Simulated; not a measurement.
# Zinc-blende CuI, bulk modulus

Reference value: 36.6 GPa (measured, temperature not stated, no zero-point or thermal correction; as tabulated in Gopakumar et al. (2017), arXiv:1612.07068).

```tsv
level (code)	value (GPa)	cell (Å³/atom)	difference (%)
LDA	56.8	25.18	+55
PBE	39.0	28.08	+6.6
PBEsol	49.4	26.19	+35
PBEsol+SOC	49.0	26.22	+34
r²SCAN+SOC	43.5	27.34	+18.9
HSE06	36.7	28.29	+0.3
PBE0	37.4	28.21	+2.2
```

The reference's temperature isn't stated, so close values are not ranked against it. Off by more than 20 % (a bound picked here): LDA (+55 %), PBEsol (+35 %), PBEsol+SOC (+34 %). All levels were run on the same zinc-blende phase, and LDA, the stiffest, also gives the smallest cell.

The reference has no zero-point or thermal correction, while the calculations are for a static lattice, so the differences are not the levels' errors alone. A static lattice is as a rule stiffer than a warm one, by over a tenth in soft solids.  Each level is taken at its own relaxed cell. Cutoffs and k meshes differ between the levels. The program's density-functional and Hartree–Fock values are scalar-relativistic unless marked +SOC, with PAW data made under PBE.

Differences are worked out from the printed values.

The program is a code for electronic structure.
